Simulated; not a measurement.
With PBE (plane waves, PAW), YN in the rock salt structure (Fm-3m) relaxes to a = 4.906 Å. N has 6 nearest neighbours from 2.45 Å (octahedral); Y has 6 nearest neighbours from 2.45 Å (octahedral). Its formation energy from the elements is -1.69 eV/atom, with no fitted shifts.

It is gapped at this level: 0.21 eV (indirect). The valence maximum lies at Γ and the conduction minimum at X (3 equivalent valleys). HSE06 on the same cell gives 1.11 eV. Gap from PBE with spin–orbit coupling: 0.19 eV. Electrons at the band edge weigh 0.11, 0.11, 1.3 mₑ (principal values).

An equation-of-state fit gives a bulk modulus of 159 GPa. Bader charges are N -1.89, Y +1.89 e.

Measured, for comparison: a (Å) 4.877 [temperature not stated; as given in G. Soto, M.G. Moreno-Armenta, A. Reyes-Serrato, Computational Materials Science (2007), arXiv:cond-mat/0703568] against 4.906; ΔH_f (eV/atom) -1.55 [room temperature; 298 K; as given in Rico Friedrich, Stefano Curtarolo, The Journal of Chemical Physics (2024), arXiv:2310.18187] against -1.69. The calculation is for a static lattice.

The cell was relaxed with PBE under the symmetry of its start. No spin polarisation was allowed. The references are the lowest solids computed at this level, not always the standard phases (solids in place of the gases). Scalar-relativistic: spin–orbit coupling is off unless named, which matters more the heavier the elements.

Potentials: the later of the program's two PAW sets.
